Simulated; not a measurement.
HfO2 (P2₁/c, No. 14): band gap by level of theory

The reference, 5.7 eV (measured, temperature not stated, no zero-point or thermal correction, our sources range from 5.70 to 5.84; as tabulated in Choudhary et al. (2018), arXiv:1804.01032), includes the effect of spin–orbit coupling, which the levels below leave out.

```json
[
 {"level (code)": "PBE-D3(BJ)", "value (eV)": "?", "cell (Å³/atom)": "11.63"},
 {"level (code)": "r²SCAN+rVV10", "value (eV)": "4.59", "cell (Å³/atom)": "11.42"},
 {"level (code)": "dielectric-dependent PBEsol hybrid", "value (eV)": "5.87", "cell (Å³/atom)": "11.43"},
 {"level (code)": "HSE06", "value (eV)": "5.67", "cell (Å³/atom)": "11.43"},
 {"level (code)": "PBE0", "value (eV)": "6.44", "cell (Å³/atom)": "11.43"}
]
```

Problem. Complete the blanks.

Solution. 
- PBE-D3(BJ), value (eV): 4.04

Computed values are for a static lattice. Levels without +SOC have no spin–orbit coupling; where heavier elements are present it shifts gaps, mostly down, and can invert bands.  The dielectric-dependent PBEsol hybrid took an exact-exchange fraction of 0.202 (1/ε∞ as computed). PBE-D3(BJ), r²SCAN+rVV10: the relaxation could not lower the start's symmetry, so the cell can be a saddle point above a distorted one. Values are at the PBEsol cell; PBE-D3(BJ) at the level's own relaxed cell; r²SCAN+rVV10 at the level's own relaxed cell. Cutoffs and k meshes differ between the levels. The program's density-functional and Hartree–Fock values are scalar-relativistic unless marked +SOC, with PAW data made under PBE.
